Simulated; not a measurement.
# SiNHO (triplet): correlated methods under varied settings at a displaced geometry (v2)

What do other methods and options give for SiNHO (triplet) at this geometry, and how long do they take?

Computed with an electronic-structure code, Gaussian basis. Level: the settings change from run to run.

31 further runs of the same task are left out: 4 for a known fault of the program, 8 that didn't finish, 19 set aside as unsound or not needed. Runs told in other sessions of the task aren't counted.

**1. What is computed**

The geometry is a PBE0/def2-TZVP stationary point (not a proven minimum) with its atoms shifted at random (size 0.100 Å).

4 atoms, charge 0, spin multiplicity 3.

Atoms are counted from 1 here; the program's logs count them from 0.

Bond lengths: O1–N2 1.195 Å, N2–Si3 1.801 Å, Si3–H4 1.463 Å. Angles: O1–N2–Si3 133.8°, N2–Si3–H4 90.1°.

Geometry (Å):

| atom | x (Å) | y (Å) | z (Å) |
| --- | --- | --- | --- |
| O1 | 0.0811 | -0.1335 | 1.6193 |
| N2 | -0.0838 | 0.4000 | 0.5624 |
| Si3 | -0.0072 | -0.1672 | -1.1454 |
| H4 | 0.0760 | 1.2199 | -1.6044 |

**2. HF (ROHF)/cc-pVDZ**

Input file in.yaml:

```yaml
crystal:
  periodic: [false, false, false]
  atoms:
    - {symbol: O, position_ang: [0.081103, -0.133501, 1.619340]}
    - {symbol: N, position_ang: [-0.083771, 0.400038, 0.562423]}
    - {symbol: Si, position_ang: [-0.007150, -0.167233, -1.145394]}
    - {symbol: H, position_ang: [0.075958, 1.219871, -1.604445]}
basis:
  gaussian: {orbitals: cc-pVDZ}
magnetization: {spin_polarized: false, initial_magnetization: 2}
hamiltonian: {xc: hf}
output: {orbitals: {seedname: orbitals}}
```

The run is started by

```bash
dft run in.yaml --threads 1 --pin off --events-out ev --progress --plain --max-ram 2393MiB
```

Log:

```text
Functional definition: HF
  name "HF"
  cite "Fock, Z. Phys. 61, 126 (1930) doi:10.1007/BF01340294"
  parent pbe
  exchange = exact_x
  correlation = 0
494 factors; integrals over basis functions are off by at most 1.1e-3 eV
mean field evaluation 1: about -11391.5187 eV, gradient 1.9e1 eV
mean field evaluation 2: about -11391.6145 eV, gradient 1.9e1 eV
mean field evaluation 4: about -11393.2415 eV, gradient 4.1e0 eV
mean field evaluation 8: about -11393.4498 eV, gradient 8.7e-1 eV
mean field evaluation 16: about -11393.4742 eV, gradient 1.7e-5 eV
mean field evaluation 32: about -11381.4888 eV, gradient 4.1e1 eV
mean field evaluation 64: about -11387.1361 eV, gradient 2.3e1 eV
mean field evaluation 96: about -11393.4706 eV, gradient 2.9e-1 eV
mean field -11393.47421723 eV, -418.7024547090 hartree, gradient 1.7e-5 eV, S^2 2.000000; 0 other end points of the search recorded, 0 dependent functions left out
reference -11393.47421723 eV, -418.7024547090 hartree; 16, 14 occupied and 35, 37 virtual orbitals, 494 factors
Total energy: -11393.47421723 eV, -418.7024547090 hartree
```

It took 0.69 s on 1 thread of Arm Neoverse V2, shared host.

**3. NEVPT2(4,4)/STO-3G**

Edit in.yaml of step 2 so:

```diff
@@ -8,5 +8,5 @@
 basis:
-  gaussian: {orbitals: cc-pVDZ}
+  gaussian: {orbitals: STO-3G}
 magnetization: {spin_polarized: false, initial_magnetization: 2}
-hamiltonian: {xc: hf}
-output: {orbitals: {seedname: orbitals}}
+correlation: {method: sc_nevpt2, electrons: all, active_space: {window: {electrons: 4, orbitals: 4}}}
+output: {forces: true}
```

Launched as before.

Log:

```text
Functional definition: HF
  name "HF"
  cite "Fock, Z. Phys. 61, 126 (1930) doi:10.1007/BF01340294"
  parent pbe
  exchange = exact_x
  correlation = 0
250 factors; integrals over basis functions are off by at most 3.0e-5 eV
mean field evaluation 1: about -11254.3923 eV, gradient 1.5e1 eV
mean field evaluation 2: about -11254.4996 eV, gradient 1.5e1 eV
mean field evaluation 4: about -11256.1571 eV, gradient 2.0e0 eV
mean field evaluation 8: about -11256.3092 eV, gradient 2.2e-1 eV
mean field evaluation 16: about -11256.3161 eV, gradient 4.4e-6 eV
mean field evaluation 32: about -11256.3128 eV, gradient 2.4e-1 eV
mean field -11256.31611428 eV, -413.6619873947 hartree, gradient 4.4e-6 eV, S^2 2.000000; 6 other end points of the search recorded, 0 dependent functions left out
reference -11256.31611428 eV, -413.6619873947 hartree; 16, 14 occupied and 4, 6 virtual orbitals, 250 factors
state -11256.76763856 eV, -413.6785806060 hartree
state -11256.76763856 eV, -413.6785806060 hartree; corrected -11259.59991597 eV, -413.7826648809 hartree
state -11256.71434979 eV, -413.6766222797 hartree
state -11256.71434979 eV, -413.6766222797 hartree; corrected -11259.56369589 eV, -413.7813338177 hartree
state -11256.76763856 eV, -413.6785806060 hartree; corrected -11259.59991597 eV, -413.7826648809 hartree
state -11256.67321567 eV, -413.6751106288 hartree
state -11256.67321567 eV, -413.6751106288 hartree; corrected -11259.61274986 eV, -413.7831365177 hartree
state -11256.67321567 eV, -413.6751106288 hartree; corrected -11259.61274986 eV, -413.7831365177 hartree
the orbitals are reached from a further start. From the first start the search ends at -11256.71434884 eV, -413.6766222449 hartree
the calculation of the forces begins
WARN: the results are in doubt because another end's mean lies 0.094 eV lower, and its corrected mean 0.013 eV higher
Total energy: -11259.61274986 eV, -413.7831365177 hartree
Atom 0 at     0.081103    -0.133501     1.619340 Å, force     0.645054    -3.572030     6.624149 eV/Å
Atom 1 at    -0.083771     0.400038     0.562423 Å, force    -0.461461     3.484632    -6.984016 eV/Å
Atom 2 at    -0.007150    -0.167233    -1.145394 Å, force     0.048827    -0.151241     0.573098 eV/Å
Atom 3 at     0.075958     1.219871    -1.604445 Å, force    -0.232420     0.238638    -0.213231 eV/Å
Dipole moment:    -0.031618    -0.120007    -0.301421 e Å
In doubt: another end's mean lies 0.094 eV lower, and its corrected mean 0.013 eV higher
```

It took 0.66 s on 1 thread of Arm Neoverse V2, shared host.

From the report: 36 determinants; active occupations 1.95, 1.01, 0.99, 0.05. The program marks this result as in doubt; its last lines say why.

**4. CCSDT/6-31G**

Edit in.yaml of step 3 so:

```diff
@@ -8,5 +8,6 @@
 basis:
-  gaussian: {orbitals: STO-3G}
+  gaussian: {orbitals: 6-31G}
 magnetization: {spin_polarized: false, initial_magnetization: 2}
-correlation: {method: sc_nevpt2, electrons: all, active_space: {window: {electrons: 4, orbitals: 4}}}
-output: {forces: true}
+hamiltonian: {xc: {name: PBE0}}
+correlation: {method: ccsdt, electrons: outside_noble_gas}
+scf: {lower_state_search: light}
```

Launched as before.

Log:

```text
Functional definition: PBE0
  name "PBE0"
  cite "Adamo & Barone, J. Chem. Phys. 110, 6158 (1999) doi:10.1063/1.478522"
  cite "Perdew, Burke & Ernzerhof, Phys. Rev. Lett. 77, 3865 (1996) doi:10.1103/PhysRevLett.77.3865"
  parent pbe
  parameter a = 0.25
  parameter kappa = 0.804
  parameter beta = 0.06672455060314922
  exchange = (1 - a)*pbe_x(kappa = kappa, mu = beta*pi^2/3) + a*exact_x
  correlation = pbe_c(beta = beta)
687 factors; integrals over basis functions are off by at most 4.9e-8 eV
mean field evaluation 1: about -11414.9471 eV, gradient 2.6e1 eV
mean field evaluation 2: about -11415.0345 eV, gradient 2.6e1 eV
mean field evaluation 4: about -11416.9296 eV, gradient 1.2e1 eV
mean field evaluation 8: about -11417.3252 eV, gradient 6.0e-1 eV
mean field evaluation 16: about -11417.3281 eV, gradient 5.0e-4 eV
mean field evaluation 32: about -11415.0003 eV, gradient 2.2e1 eV
mean field -11417.32814024 eV, -419.5790702108 hartree, gradient 7.5e-6 eV, S^2 2.000000; 2 other end points of the search recorded, 0 dependent functions left out
mean field evaluation 64: about -11390.5297 eV, gradient 1.6e-1 eV
7 core orbitals not correlated: weight in the atoms' cores, before any rotation towards them, 1.000 or more for the frozen orbitals, at most 0.000 for the correlated occupied ones
reference -11389.60406697 eV, -418.5602293102 hartree; 9, 7 occupied and 17, 19 virtual orbitals, 687 factors
second order -8.19211748 eV of doubles, -0.46580833 eV of singles
cycle   1  -7.77997264 eV  change    8.7e-1 eV  update   1.4e-1
cycle   2  -8.34505375 eV  change   -5.7e-1 eV  update   9.0e-2
cycle   3  -8.61288060 eV  change   -2.7e-1 eV  update   2.6e-2
cycle   4  -8.65538188 eV  change   -4.3e-2 eV  update   1.4e-2
cycle   5  -8.64912012 eV  change    6.3e-3 eV  update   9.2e-3
cycle   6  -8.65246501 eV  change   -3.3e-3 eV  update   6.7e-3
cycle   7  -8.65906417 eV  change   -6.6e-3 eV  update   4.2e-3
cycle   8  -8.66091783 eV  change   -1.9e-3 eV  update   2.5e-3
cycle   9  -8.65967206 eV  change    1.2e-3 eV  update   1.3e-3
cycle  10  -8.66008168 eV  change   -4.1e-4 eV  update   6.1e-4
cycle  11  -8.65990853 eV  change    1.7e-4 eV  update   4.0e-4
cycle  12  -8.65941764 eV  change    4.9e-4 eV  update   2.8e-4
cycle  13  -8.65967093 eV  change   -2.5e-4 eV  update   2.0e-4
cycle  14  -8.65963381 eV  change    3.7e-5 eV  update   1.4e-4
cycle  15  -8.65957947 eV  change    5.4e-5 eV  update   1.1e-4
cycle  16  -8.65968944 eV  change   -1.1e-4 eV  update   7.2e-5
cycle  17  -8.65969871 eV  change   -9.3e-6 eV  update   4.9e-5
cycle  18  -8.65970381 eV  change   -5.1e-6 eV  update   3.3e-5
cycle  19  -8.65973431 eV  change   -3.1e-5 eV  update   2.2e-5
cycle  20  -8.65974829 eV  change   -1.4e-5 eV  update   1.6e-5
cycle  21  -8.65974139 eV  change    6.9e-6 eV  update   1.0e-5
cycle  22  -8.65973936 eV  change    2.0e-6 eV  update   5.9e-6
cycle  23  -8.65973884 eV  change    5.2e-7 eV  update   4.2e-6
cycle  24  -8.65973479 eV  change    4.1e-6 eV  update   2.9e-6
cycle  25  -8.65973692 eV  change   -2.1e-6 eV  update   2.0e-6
cycle  26  -8.65973729 eV  change   -3.7e-7 eV  update   1.3e-6
Total energy: -11398.26380425 eV, -418.8784687856 hartree
```

Run time: 15 s. Hardware: 1 thread of Arm Neoverse V2, shared host.

From the report: correlation -8.6597 eV; T1 0.015; largest double amplitude 0.12. The orbitals are Kohn-Sham ones, so correlation energy and T1 don't compare with those on Hartree-Fock orbitals.

**5. BCCD(T)/cc-pVDZ**

Input file in.yaml:

```yaml
crystal:
  periodic: [false, false, false]
  atoms:
    - {symbol: O, position_ang: [0.081103, -0.133501, 1.619340]}
    - {symbol: N, position_ang: [-0.083771, 0.400038, 0.562423]}
    - {symbol: Si, position_ang: [-0.007150, -0.167233, -1.145394]}
    - {symbol: H, position_ang: [0.075958, 1.219871, -1.604445]}
basis:
  gaussian: {orbitals: cc-pVDZ}
magnetization: {spin_polarized: true, initial_magnetization: 2}
hamiltonian: {xc: {name: PBE}}
correlation: {method: bccd_t, electrons: outside_noble_gas}
scf: {lower_state_search: full}
output: {forces: true}
```

Launched as before.

Log:

```text
Functional definition: PBE
  name "PBE"
  cite "Perdew, Burke & Ernzerhof, Phys. Rev. Lett. 77, 3865 (1996) doi:10.1103/PhysRevLett.77.3865"
  parent pbe
  parameter kappa = 0.804
  parameter beta = 0.06672455060314922
  exchange = pbe_x(kappa = kappa, mu = beta*pi^2/3)
  correlation = pbe_c(beta = beta)
494 factors; integrals over basis functions are off by at most 1.1e-3 eV
mean field evaluation 1: about -11416.5330 eV, gradient 2.6e1 eV
mean field evaluation 2: about -11416.5254 eV, gradient 2.6e1 eV
mean field evaluation 4: about -11419.0169 eV, gradient 1.4e1 eV
mean field evaluation 8: about -11419.9209 eV, gradient 2.4e-1 eV
mean field evaluation 16: about -11419.9208 eV, gradient 5.8e-4 eV
mean field evaluation 32: about -11419.7651 eV, gradient 1.5e0 eV
mean field evaluation 64: about -11419.9206 eV, gradient 1.9e-1 eV
mean field evaluation 96: about -11419.9208 eV, gradient 3.3e-5 eV
mean field evaluation 128: about -11416.3732 eV, gradient 3.0e1 eV
mean field evaluation 160: about -11419.9208 eV, gradient 6.3e-3 eV
mean field evaluation 192: about -11419.9208 eV, gradient 6.5e-5 eV
mean field -11419.92080921 eV, -419.6743490380 hartree, gradient 8.9e-7 eV, S^2 2.003916; 12 other end points of the search recorded, 0 dependent functions left out
7 core orbitals not correlated: weight in the atoms' cores, before any rotation towards them, 1.000 or more for the frozen orbitals, at most 0.000 for the correlated occupied ones
reference -11392.57752263 eV, -418.6695017902 hartree; 9, 7 occupied and 35, 37 virtual orbitals, 494 factors
second order -12.35586038 eV of doubles, -0.63461804 eV of singles
cycle   1  -12.03050987 eV  change    9.5e-1 eV  update   1.4e-1
cycle   2  -12.53582097 eV  change   -5.1e-1 eV  update   7.8e-2
cycle   3  -12.67911239 eV  change   -1.4e-1 eV  update   2.3e-2
cycle   4  -12.71704484 eV  change   -3.8e-2 eV  update   1.3e-2
cycle   5  -12.72165416 eV  change   -4.6e-3 eV  update   9.7e-3
cycle   6  -12.72451169 eV  change   -2.9e-3 eV  update   6.2e-3
cycle   7  -12.72493326 eV  change   -4.2e-4 eV  update   3.4e-3
cycle   8  -12.72535130 eV  change   -4.2e-4 eV  update   1.6e-3
cycle   9  -12.72566723 eV  change   -3.2e-4 eV  update   8.7e-4
cycle  10  -12.72615034 eV  change   -4.8e-4 eV  update   5.5e-4
cycle  11  -12.72578194 eV  change    3.7e-4 eV  update   3.5e-4
cycle  12  -12.72601723 eV  change   -2.4e-4 eV  update   2.3e-4
cycle  13  -12.72593317 eV  change    8.4e-5 eV  update   1.5e-4
cycle  14  -12.72601360 eV  change   -8.0e-5 eV  update   9.6e-5
cycle  15  -12.72598825 eV  change    2.5e-5 eV  update   5.7e-5
cycle  16  -12.72599376 eV  change   -5.5e-6 eV  update   2.8e-5
cycle  17  -12.72598320 eV  change    1.1e-5 eV  update   1.3e-5
cycle  18  -12.72598481 eV  change   -1.6e-6 eV  update   7.5e-6
cycle  19  -12.72598366 eV  change    1.1e-6 eV  update   4.0e-6
cycle  20  -12.72598423 eV  change   -5.7e-7 eV  update   2.4e-6
cycle  21  -12.72598503 eV  change   -8.0e-7 eV  update   1.4e-6
cycle  22  -12.72598468 eV  change    3.5e-7 eV  update   8.7e-7
cycle  23  -12.72598489 eV  change   -2.1e-7 eV  update   5.2e-7
perturbative correction -0.47853784 eV, -0.0175859413 hartree
the calculation of the forces begins
Total energy: -11405.78204536 eV, -419.1547590503 hartree
Atom 0 at     0.081103    -0.133501     1.619340 Å, force    -0.075936    -0.593038     1.133783 eV/Å
Atom 1 at    -0.083771     0.400038     0.562423 Å, force     0.157997     0.769792    -0.427111 eV/Å
Atom 2 at    -0.007150    -0.167233    -1.145394 Å, force    -0.000907    -1.209322    -0.277800 eV/Å
Atom 3 at     0.075958     1.219871    -1.604445 Å, force    -0.081155     1.032569    -0.428872 eV/Å
Dipole moment:    -0.006738     0.021258    -0.191383 e Å
```

Run time: 24 s. Hardware: 1 thread of Arm Neoverse V2, shared host.

From the report: ⟨S²⟩ of the determinant 2.004 (pure triplet: 2.00); correlation -13.2045 eV; largest double amplitude 0.06.

**6. The runs in one table**

Where basis and cores are those of an earlier RCCSDT(Q)/cc-pVDZ run (-11405.9873 eV), and the records show the same count of frozen orbitals and kind of state, the miss against it is given; a blank cell means that this couldn't be shown. † marks a result that the program doubts.

| level | correlated | functions | energy (eV) | from RCCSDT(Q) (meV) | time |
| --- | --- | --- | --- | --- | --- |
| HF (ROHF)/cc-pVDZ |  | 51 | -11393.4742 | 12513.1 | 0.69 s |
| NEVPT2(4,4)/STO-3G † | all | 20 | -11259.6127 |  | 0.66 s |
| CCSDT/6-31G (on PBE0 orbitals) | outside noble gas | 33 | -11398.2638 |  | 15 s |
| BCCD(T)/cc-pVDZ (on PBE orbitals) | outside noble gas | 51 | -11405.7820 | 205.2 | 24 s |

**7. What came out**

```
quantity                                    value
    runs                                        4
quickest             NEVPT2(4,4)/STO-3G †, 0.66 s
 slowest  BCCD(T)/cc-pVDZ (on PBE orbitals), 24 s
```

**Reading.** Total energies in different bases, with other cores or another treatment of relativity can't be set against each other. BCCD(T)/cc-pVDZ (on PBE orbitals) took 36 times as long as NEVPT2(4,4)/STO-3G †; the jobs differ in more than the method. Hartree-Fock, CASSCF and CASCI lack dynamic correlation by design. Cores frozen from Kohn-Sham orbitals shift the total energy.
